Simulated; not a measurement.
TiB in space group Pnma (No. 62; Ti on 4c, B on 4c), r²SCAN (plane waves, PAW), all energies at zero smearing, with the estimated change up to a 700 eV cutoff added, with one set of potentials and settings (totals compare only within such a set). Cell of 8 atoms (4 Ti, 4 B): -10650.920 eV.

```json
[
 {"element": "Ti", "reference phase": "P6/mmm, 3 atoms in the cell", "E (eV/atom)": "-2504.3896"},
 {"element": "B", "reference phase": "R-3m, 12 atoms in the cell", "E (eV/atom)": "-156.5544"}
]
```

Formation energy per atom, worked out: (-10650.920 − 4×(-2504.3896) − 4×(-156.5544))/8 = -0.893 eV/atom (-86 kJ per mol of atoms), at 0 K, without zero-point energy or fitted corrections.

Measured, for comparison: ΔH_f (eV/atom) -0.83 [room temperature; 298 K; as given in Amanda Wang, Ryan Kingsbury, Matthew McDermott et al., Scientific Reports (2021), doi:10.1038/s41598-021-94550-5] against -0.89. The calculation is for a static lattice.

The workflow started from a Materials Project entry (that database holds measured and hypothetical structures alike); the Crystallography Open Database files this formula in space group No. 62, but the cells were not matched. Its standing as an ambient phase is unchecked. Symmetry was held in the r²SCAN relaxation; its stability against distortions is not shown here. No spin polarisation was allowed. The references are the lowest solids computed at this level, not always the standard phases.

Potentials: the later of the program's two PAW sets.
